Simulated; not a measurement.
OH⁻ beside C3H3N: one fragment in the basis of the whole pair (the partner's atoms are ghosts).

The input file, in.yaml:

```yaml
crystal:
  periodic: [false, false, false]
  atoms:
    - {symbol: C, position_ang: [1.061147, 0.428563, 1.143985]}
    - {symbol: C, position_ang: [0.199825, 0.550577, 0.136925]}
    - {symbol: C, position_ang: [-0.507697, -0.607536, -0.479604]}
    - {symbol: N, position_ang: [-0.457215, -1.802755, -0.220984]}
    - {symbol: H, position_ang: [1.266694, -0.560744, 1.544594]}
    - {symbol: H, position_ang: [1.563454, 1.289382, 1.575408]}
    - {symbol: H, position_ang: [-0.010880, 1.539652, -0.270035]}
basis:
  gaussian:
    orbitals: "def2-TZVPPD.json"
    ghost_atoms:
      - {symbol: O, position_ang: [-1.352144, -0.015609, -1.547201]}
      - {symbol: H, position_ang: [-1.763186, -0.821531, -1.883090]}
hamiltonian: {xc: {name: B3LYP}, dispersion: d4}
```

The basis file named in the input lies beside it (Basis Set Exchange, JSON).

Launched with

```bash
dft run in.yaml --threads 4 --pin off --events-out ev --progress --plain --max-ram 9574MiB
```

What the program printed:

```
Functional definition: B3LYP
  name "B3LYP"
  cite "Stephens, Devlin, Chabalowski & Frisch, J. Phys. Chem. 98, 11623 (1994) doi:10.1021/j100096a001"
  cite "Becke, Phys. Rev. A 38, 3098 (1988) doi:10.1103/PhysRevA.38.3098"
  cite "Lee, Yang & Parr, Phys. Rev. B 37, 785 (1988) doi:10.1103/PhysRevB.37.785"
  cite "Vosko, Wilk & Nusair, Can. J. Phys. 58, 1200 (1980) doi:10.1139/p80-159"
  parameter a0 = 0.2
  parameter ax = 0.72
  parameter ac = 0.81
  exchange = (1 - a0 - ax)*slater_x + ax*b88_x + a0*exact_x
  correlation = (1 - ac)*vwn_rpa_c + ac*lyp_c
1112 factors; their error is unknown
mean field evaluation 1: about -4642.9010 eV, gradient 5.4e1 eV
mean field evaluation 2: about -4635.1562 eV, gradient 7.8e1 eV
mean field evaluation 4: about -4649.3471 eV, gradient 4.3e0 eV
mean field evaluation 8: about -4649.3873 eV, gradient 2.4e-1 eV
mean field evaluation 16: about -4649.3823 eV, gradient 8.2e-5 eV
mean field -4649.38233569 eV, -170.8616493719 hartree, gradient 8.2e-5 eV, S^2 0.000000; 0 other end points of the search recorded, 0 dependent functions left out
reference -4649.38258968 eV, -170.8616587059 hartree; 14, 14 occupied and 242, 242 virtual orbitals, 1112 factors
Total energy: -4649.55632519 eV, -170.8680433684 hartree
```

The lines “mean field evaluation” count trial sets of orbitals through the whole run, from several starts and some on an approximate energy, so they need not fall steadily or lie above the final value.

The run took about 2.4 s on 4 CPU threads of an Arm Neoverse V1 (shared host).
